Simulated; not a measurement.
SrO (rock salt, space group No. 225), the unnamed program at the LDA level (PAW), all energies at zero smearing, with the estimated change up to a 700 eV cutoff added, with one set of potentials and settings (totals compare only within such a set). Cell of 2 atoms (1 Sr, 1 O): -4002.854 eV.

| element | reference phase | E (eV/atom) |
|---|---|---|
| Sr | Fm-3m, 1 atoms in the cell | -3444.3330 |
| O | C2/m, 4 atoms in the cell, spin-polarised | -552.6597 |

Formation energy per atom, worked out: (-4002.854 − 1×(-3444.3330) − 1×(-552.6597))/2 = -2.931 eV/atom (-283 kJ per mol of atoms), at 0 K, without zero-point energy or fitted corrections.

Measured, for comparison: ΔH_f (eV/atom) -3.07 [room temperature; 298 K; as given in arXiv:1811.08952] against -2.93. The calculation is for a static lattice.

The LDA relaxation kept the symmetry of its start; phonons on a q-mesh show no instability. The references are the lowest solids computed at this level, not always the standard phases (solids in place of the gases).

Potentials: the earlier of the program's two PAW sets. The files were generated under PBE; for other functionals the program regenerates the frozen cores, and for LDA and PBEsol the local potential too.
